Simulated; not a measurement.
We consider 1T (CdI2-type) ZrS2, described by PBEsol (PAW).

Settings: plane-wave cutoff 520 eV, 12×12×6 k mesh (along the axes of the cell as run), Fermi–Dirac smearing 0.01 eV, scalar-relativistic PAW data made under PBE.

Cell (measured lattice):

```xyz
3
Lattice="3.6620 0.0000 0.0000 -1.8310 3.1714 0.0000 0.0000 0.0000 5.8130" Properties=species:S:1:pos:R:3 pbc="T T T"
Zr     0.0000     0.0000     0.0000
S      0.0000     2.1143     1.4354
S      1.8310     1.0571     4.3776
```

**Question.** Give the computed band gap and smallest direct gap on the k points sampled.

**Answer.** 
band gap: 0.78 eV
smallest direct gap on the k points sampled: 1.43 eV

Measured, for comparison: band gap 1.7 eV (temperature not stated, not corrected to a static lattice, fundamental, indirect, our sources range from 1.68 to 1.78; as tabulated in Rybak et al. (2022), arXiv:2210.12074).

Note: cell and atoms aren't relaxed at this level (pressure -0.9 GPa).

Spin–orbit coupling is not included.

Static lattice: no zero-point or thermal effects.
